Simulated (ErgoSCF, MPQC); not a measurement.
# A workflow on NO (nitric oxide)

We compute a series of 22 runs (UBLYP/def2-SVP, UPW91/6-311G**, UHF/pcseg-1) of NO. The setting varied is the radint, integration grid, SCF convergence threshold. 

The calculation is run with ErgoSCF 3.8, MPQC 2.3.1.

9 further runs of the same task are left out: 1 that didn't finish, 8 set aside as unsound or not needed.

**Experimental background.**

Nitric oxide is a stable gaseous radical with a regular $^2\Pi$ ground state, the $^2\Pi_{1/2}$ component lying below $^2\Pi_{3/2}$ [1]. Its electric dipole moment is small, $0.15872 \pm 0.00002$ D, a value quoted from earlier work [1].

The rotational and fine-structure constants come from high-resolution spectroscopy, with $1\sigma$ uncertainties. A joint fit to several isotopologues gives $Y_{01} = 51111.1842 \pm 0.0011$ MHz for $^{14}$N$^{16}$O [1]. This Dunham coefficient is close to, but not identical with, the Born–Oppenheimer equilibrium rotational constant. The same fit gives an equilibrium spin-orbit constant of $3695477.03 \pm 0.21$ MHz [1]. For $^{14}$N$^{18}$O in its vibrational ground state, terahertz measurements at room temperature on gas enriched to 97% in $^{18}$O give $3691991.767 \pm 0.053$ MHz [1]. The two differ by about 3485 MHz, mostly because the second is averaged over zero-point vibration; a calculation at the equilibrium bond length is therefore better compared with the first.

The magnetic hyperfine constants of $^{14}$N, measured in $^{14}$N$^{18}$O ($v=0$), are $a = 84.214 \pm 0.039$ MHz for the nuclear spin-orbital term, $b_F = 22.425 \pm 0.14$ MHz for the Fermi contact term, and $c = -58.871 \pm 0.2$ MHz and $d = 112.585 \pm 0.011$ MHz for the dipolar terms [1]. For $^{17}$O, the joint fit gives $a = -173.0583 \pm 0.01$ MHz, $b_F = -35.460 \pm 0.11$ MHz, $c = 92.871 \pm 0.17$ MHz and $d = -206.1216 \pm 0.007$ MHz [1]. All four signs are reversed between the nuclei, as their magnetic moments have opposite signs.

The quadrupole coupling constants of $^{14}$N in $^{14}$N$^{18}$O are $eQq_1 = -1.837 \pm 0.027$ MHz (axial) and $eQq_2 = 23.76 \pm 0.74$ MHz (perpendicular) [1]. The corresponding $^{17}$O values are $-1.425 \pm 0.047$ MHz and $-30.02 \pm 1.6$ MHz [1].

At the nitrogen K-edge, the static soft X-ray absorption spectrum of the gas, recorded with a high-harmonic source, has a strong peak at 399.8 eV and weak peaks around 407.5 eV [2]. They are assigned, with the help of ab initio calculations, to excitation of a nitrogen 1s electron into the $2\pi$ orbital and into Rydberg orbitals, respectively [2]. The measured spectrum agrees well with a synchrotron reference [2].

Sources

[1] "Terahertz spectroscopy of N$^{18}$O and isotopic invariant fit of several nitric oxide isotopologs" (2014, arXiv:1412.4974)
[2] "Real-time observation of electronic, vibrational, and rotational dynamics in nitric oxide with attosecond soft X-ray pulses at 400 eV" (2019, arXiv:1904.10456)

This is context; the session makes no direct comparison.

### Step 1. The structure to begin with

NO: 2 atoms, total charge 0, spin state doublet. SMILES: `[N]=O`. The shape is that of a GFN2-xTB optimisation.

Bond lengths: N1–O2 1.155 Å.

### Step 2. A single-point energy at UBLYP/def2-SVP (run 1)

geom.xyz reads:

```xyz
2
NO
N     -0.490230     0.179450    -0.247330
O      0.490230    -0.179450     0.247330
```

input.ego reads:

```
set_nthreads("env")
XC.radint = 1e-07
tmpdir = "."
spin_polarization = 1
scf.max_number_of_iterations = 70
scf.use_diagonalization = 1
scf.output_mulliken_pop = 1
scf.convergence_threshold = 1e-06
basis = "def2-SVP"
molecule "geom.xyz"
run "BLYP"
```

The basis set def2-SVP is read from a file made from the Basis Set Exchange's data (not shown).

Run with:

```console
ergo input.ego
```

The program printed (excerpt; [...] marks lines left out):

```text
[...]
INDF Weighted mixed functional:
[...]
INSC Energy   1 =        -62.09050681223
[...]
INDE E_LUMO =         -0.12420169097
[...]
INSC Energy  35 =       -129.78046504188  ( diff     -0.000000000094019 )
[...]
RESC CONVERGED after  35 iterations.
RESC FINAL ENERGY:       -129.78046504188
RESC FINAL <S2> =          0.75146440779
[...]
INSC SCF: dipole_moment_x [atomic units] =       0.06395993
INSC SCF: dipole_moment_y [atomic units] =      -0.02341259
INSC SCF: dipole_moment_z [atomic units] =       0.03226888
[...]
```

It took 2.7 s on 1 thread of Arm Neoverse V1, shared host; peak memory 0.26 GiB.

### Step 3. The energy at UBLYP/def2-SVP (run 2)

geom.xyz is that of step 2.

input.ego, as its differences from that of step 2:

```diff
@@ -1,3 +1,3 @@
 set_nthreads("env")
-XC.radint = 1e-07
+XC.radint = 1e-09
 tmpdir = "."
```

The basis set def2-SVP is read from a file made from the Basis Set Exchange's data (not shown).

Run with:

```console
ergo input.ego
```

The program printed (excerpt; [...] marks lines left out):

```text
[...]
INDF Weighted mixed functional:
[...]
INSC Energy   1 =        -62.09049579862
[...]
INDE E_LUMO =         -0.12419230468
[...]
INSC Energy  35 =       -129.78040989176  ( diff     -0.000000000093962 )
[...]
RESC CONVERGED after  35 iterations.
RESC FINAL ENERGY:       -129.78040989176
RESC FINAL <S2> =          0.75146651084
[...]
INSC SCF: dipole_moment_x [atomic units] =       0.06393443
INSC SCF: dipole_moment_y [atomic units] =      -0.02340316
INSC SCF: dipole_moment_z [atomic units] =       0.03225651
[...]
```

Run time: 2.8 s. Hardware: 1 thread of Arm Neoverse V1, shared host; peak memory 0.26 GiB.

Runs 3 to 6 aren't shown in full; the table further down has their settings and results.

### Step 4. The energy at UPW91/6-311G(d,p) (run 7)

mol.in reads:

```
% emacs should use -*- KeyVal -*- mode
molecule<Molecule>: (
    symmetry = c1
    unit = angstrom
    { atoms geometry } = {
        N  [ -0.490230 0.179450 -0.247330 ]
        O  [ 0.490230 -0.179450 0.247330 ]
    }
)
basis<GaussianBasisSet>: (
    name = "6-311G**"
    molecule = $:molecule
    basisdir = "."
    puream = yes
)
mpqc: (
    checkpoint = no
    savestate = no
    restart = no
    do_energy = yes
    do_gradient = no
    optimize = no
    mole<UKS>: (
        molecule = $:molecule
        basis = $:basis
        total_charge = 0
        multiplicity = 2
        memory = 1000000000
        print_evals = yes
        print_npa = yes
        maxiter = 70
        value_accuracy = 1e-08
        functional<StdDenFunctional>: ( name = "PW91" )
        integrator<RadialAngularIntegrator>: ( grid = medium )
        guess_wavefunction<UHF>: (
            molecule = $:molecule
            total_charge = 0
            multiplicity = 2
            memory = 1000000000
            value_accuracy = 1e-3
            basis<GaussianBasisSet>: (
                name = "STO-3G"
                molecule = $:molecule
            )
        )
    )
)
```

The basis set 6-311G** is read from a file made from the Basis Set Exchange's data (not shown).

Run with:

```console
mpqc mol.in > mol.out
```

The program printed:

```text
MPQC: Massively Parallel Quantum Chemistry
                                   Version 2.3.1

  Using IntegralV3 by default for molecular integrals evaluation

      USCF::init: total charge = 0

      alpha = [ 8 ]
      beta  = [ 7 ]

  USCF::init: total charge = 0

  alpha = [ 8 ]
  beta  = [ 7 ]

  Molecular formula NO

  MPQC options:
    matrixkit     = <ReplSCMatrixKit>
    restart       = no
    checkpoint    = no
    savestate     = no
    do_energy     = yes
    do_gradient   = no
    optimize      = no
    write_pdb     = no
    print_mole    = yes
    print_timings = yes

  SCF::compute: energy accuracy = 1.0000000e-08

  nuclear repulsion energy =   25.6496337093

  Projecting guess wavefunction into the present basis set

      SCF::compute: energy accuracy = 1.0000000e-03

      nuclear repulsion energy =   25.6496337093

      Starting from core Hamiltonian guess

      Using symmetric orthogonalization.
      n(basis):            10
      Maximum orthogonalization residual = 1.79738
      Minimum orthogonalization residual = 0.25845
      Beginning iterations.  Basis is STO-3G.
      iter     1 energy = -127.2608503076 delta = 6.58526e-01
      iter     2 energy = -127.4969193502 delta = 1.32424e-01
      iter     3 energy = -127.5252430606 delta = 5.53579e-02
      iter     4 energy = -127.5273057968 delta = 1.70912e-02
      iter     5 energy = -127.5274262674 delta = 2.53311e-03
      iter     6 energy = -127.5275199753 delta = 1.17116e-03
      iter     7 energy = -127.5277251967 delta = 2.38076e-03
      iter     8 energy = -127.5280601273 delta = 3.30488e-03
      iter     9 energy = -127.5283238311 delta = 1.55676e-03
      iter    10 energy = -127.5286204689 delta = 1.28372e-03
      iter    11 energy = -127.5280153927 delta = 2.36774e-03

      <S^2>exact = 0.750000
      <S^2>      = 0.753447

      total scf energy = -127.5280153927

      Projecting the guess density.

        The number of electrons in the guess density = 8
        Using symmetric orthogonalization.
        n(basis):            36
        Maximum orthogonalization residual = 3.5249
        Minimum orthogonalization residual = 0.0119766
        The number of electrons in the projected density = 7.99172

      Projecting the guess density.

        The number of electrons in the guess density = 7
        The number of electrons in the projected density = 6.99273

  Beginning iterations.  Basis is 6-311G**.
  Integrated electron density error = -0.000079810818
  iter     1 energy = -129.4250022819 delta = 1.10882e-01
  Integrated electron density error = -0.000149147463
  iter     2 energy = -129.8805657223 delta = 3.68454e-02
  Integrated electron density error = 0.000006336127
  iter     3 energy = -129.8847213197 delta = 7.68213e-03
  Integrated electron density error = 0.000005788559
  iter     4 energy = -129.8879344988 delta = 4.28319e-03
  Integrated electron density error = 0.000006147500
  iter     5 energy = -129.8902643933 delta = 1.27688e-03
  Integrated electron density error = -0.000001549921
  iter     6 energy = -129.8905839313 delta = 6.86226e-04
  Integrated electron density error = -0.000001548916
  iter     7 energy = -129.8905892336 delta = 9.87769e-05
  Integrated electron density error = -0.000001548249
  iter     8 energy = -129.8905916944 delta = 3.30480e-05
  Integrated electron density error = -0.000001547440
  iter     9 energy = -129.8905927725 delta = 2.05856e-05
  Integrated electron density error = -0.000001547220
  iter    10 energy = -129.8905930613 delta = 4.42398e-06
  [... 50 further iterations ...]
  Integrated electron density error = -0.000001546464
  iter    61 energy = -129.8905931125 delta = 2.61735e-07
  Integrated electron density error = -0.000001546454
  iter    62 energy = -129.8905931126 delta = 2.63819e-07
  Integrated electron density error = -0.000001546445
  iter    63 energy = -129.8905931126 delta = 2.56046e-07
  Integrated electron density error = -0.000001546435
  iter    64 energy = -129.8905931127 delta = 2.62098e-07
  Integrated electron density error = -0.000001546426
  iter    65 energy = -129.8905931127 delta = 2.59757e-07
  Integrated electron density error = -0.000001546416
  iter    66 energy = -129.8905931127 delta = 2.61367e-07
  Integrated electron density error = -0.000001546403
  iter    67 energy = -129.8905931128 delta = 3.08007e-07
  Integrated electron density error = -0.000001546395
  iter    68 energy = -129.8905931128 delta = 2.64592e-07
  Integrated electron density error = -0.000001546386
  iter    69 energy = -129.8905931129 delta = 2.66336e-07
  Integrated electron density error = -0.000001546376
  iter    70 energy = -129.8905931129 delta = 2.58285e-07

  <S^2>exact = 0.750000
  <S^2>      = 0.751467

  total scf energy = -129.8905931129
ERROR: SC EXCEPTION RAISED:
terminate called after throwing an instance of 'sc::ToleranceExceeded'
```

Wall time 9.6 s (1 thread of Arm Neoverse V1, shared host).

No converged result was reached.

Runs 8 to 21 aren't shown in full; the table further down has their settings and results.

### Step 5. The singlet cation: a single-point energy at UHF/pcseg-1 (run 22)

mol.in reads:

```
% emacs should use -*- KeyVal -*- mode
molecule<Molecule>: (
    symmetry = c1
    unit = bohr
    { atoms geometry } = {
        N  [ -0.92640044 0.33911135 -0.46738596 ]
        O  [ 0.92640044 -0.33911135 0.46738596 ]
    }
)
basis<GaussianBasisSet>: (
    name = "pcseg-1"
    molecule = $:molecule
    basisdir = "."
    puream = yes
)
mpqc: (
    checkpoint = no
    savestate = no
    restart = no
    do_energy = yes
    do_gradient = no
    optimize = no
    mole<UHF>: (
        molecule = $:molecule
        basis = $:basis
        total_charge = 1
        multiplicity = 1
        memory = 1000000000
        print_evals = yes
        print_npa = yes
        maxiter = 70
        value_accuracy = 1e-10
        guess_wavefunction<UHF>: (
            molecule = $:molecule
            total_charge = 1
            multiplicity = 1
            memory = 1000000000
            value_accuracy = 1e-3
            basis<GaussianBasisSet>: (
                name = "3-21G"
                molecule = $:molecule
            )
        )
    )
)
```

The basis set pcseg-1 is read from a file made from the Basis Set Exchange's data (not shown).

Run with:

```console
mpqc mol.in > mol.out
```

The program printed (excerpt; [...] marks lines left out):

```text
MPQC: Massively Parallel Quantum Chemistry
[...]
  <S^2>      = -0.000000
  total scf energy = -128.8286976388
Value of the MolecularEnergy: -128.8286976388
[...]
      symmetry = c1
[...]
      nbasis = 28
[...]
    nalpha = 7
    nbeta = 7
[...]
```

Wall time 0.18 s (1 thread of Arm Neoverse V1, shared host).

### Step 6. Overview of the runs

| run | level | radint | integration grid | SCF convergence threshold | partner | energy (Eh) | ⟨S²⟩ | wall time |
| --- | --- | --- | --- | --- | --- | --- | --- | --- |
| 1 | UBLYP/def2-SVP | 1e-07 | Turbo | 1e-06 | base | -129.780465 | 0.751 | 2.7 s |
| 2 | UBLYP/def2-SVP | 1e-09 | Turbo | 1e-06 | base | -129.780410 | 0.751 | 2.8 s |
| 3 | UBLYP/def2-SVP | 1e-11 | Turbo | 1e-06 | base | -129.780417 | 0.751 | 3 s |
| 4 | UBLYP/def2-SVP | 1e-13 | Turbo | 1e-06 | base | -129.780417 | 0.751 | 3.3 s |
| 5 | UPW91/6-311G** | – | coarse | 1e-08 | base | not converged | – | 5.1 s |
| 6 | UPW91/6-311G** | – | coarse | 1e-08 | other spin | -129.670177 | 3.754 | 1.4 s |
| 7 | UPW91/6-311G** | – | medium | 1e-08 | base | not converged | – | 9.6 s |
| 8 | UPW91/6-311G** | – | medium | 1e-08 | other spin | -129.670159 | 3.754 | 3.6 s |
| 9 | UPW91/6-311G** | – | fine | 1e-08 | base | -129.890595 | 0.751 | 4.8 s |
| 10 | UPW91/6-311G** | – | fine | 1e-08 | other spin | -129.670162 | 3.754 | 5.7 s |
| 11 | UPW91/6-311G** | – | xfine | 1e-08 | base | -129.890595 | 0.751 | 9 s |
| 12 | UPW91/6-311G** | – | xfine | 1e-08 | other spin | -129.670162 | 3.754 | 11 s |
| 13 | UPW91/6-311G** | – | ultrafine | 1e-08 | base | -129.890595 | 0.751 | 20 s |
| 14 | UPW91/6-311G** | – | ultrafine | 1e-08 | other spin | -129.670162 | 3.754 | 24 s |
| 15 | UHF/pcseg-1 | – | – | 1e-05 | base | -129.210335 | 0.794 | 0.22 s |
| 16 | UHF/pcseg-1 | – | – | 1e-05 | cation | -128.828696 | – | 0.12 s |
| 17 | UHF/pcseg-1 | – | – | 1e-06 | base | -129.210335 | 0.793 | 0.24 s |
| 18 | UHF/pcseg-1 | – | – | 1e-06 | cation | -128.828696 | – | 0.14 s |
| 19 | UHF/pcseg-1 | – | – | 1e-08 | base | -129.210335 | 0.793 | 0.26 s |
| 20 | UHF/pcseg-1 | – | – | 1e-08 | cation | -128.828698 | – | 0.16 s |
| 21 | UHF/pcseg-1 | – | – | 1e-10 | base | not converged | – | 0.34 s |
| 22 | UHF/pcseg-1 | – | – | 1e-10 | cation | -128.828698 | – | 0.18 s |

Convergence of the total energy of doublet NO with the radint, against the last point:

| radint | from the last (mEh) | wall time |
| --- | --- | --- |
| 1e-07 | -0.049 | 2.7 s |
| 1e-09 | +0.007 | 2.8 s |
| 1e-11 | +0.000 | 3 s |
| 1e-13 | +0.000 | 3.3 s |

Convergence of the dipole moment of doublet NO with the radint, against the last point:

| radint | from the last (D) | wall time |
| --- | --- | --- |
| 1e-07 | +0.0001 | 2.7 s |
| 1e-09 | +0.0000 | 2.8 s |
| 1e-11 | +0.0000 | 3 s |
| 1e-13 | +0.0000 | 3.3 s |

### Step 7. What came out

| quantity | value |
| --- | --- |
| singlet cation, run 22: total energy | -128.82870 Eh |
| vertical ionisation energy (to the singlet cation), UHF/pcseg-1 | 10.385 eV |
| vertical energy of the quartet above the doublet, UPW91/6-311G** (run 9, integration grid fine) | 5.998 eV |
| vertical energy of the quartet above the doublet, UPW91/6-311G** (run 11, integration grid xfine) | 5.998 eV |
| vertical energy of the quartet above the doublet, UPW91/6-311G** (run 13, integration grid ultrafine) | 5.998 eV |

In words: For the total energy of doublet NO to stay within 0.01 mEh of the last point, 1e-09 is the first point of the series from which all later ones do (2.8 s against 3.3 s). Totals of different functionals can't be ranked against each other. All runs together took 1.8 min, the longest 24 s. 3 of the 22 runs did not end normally.
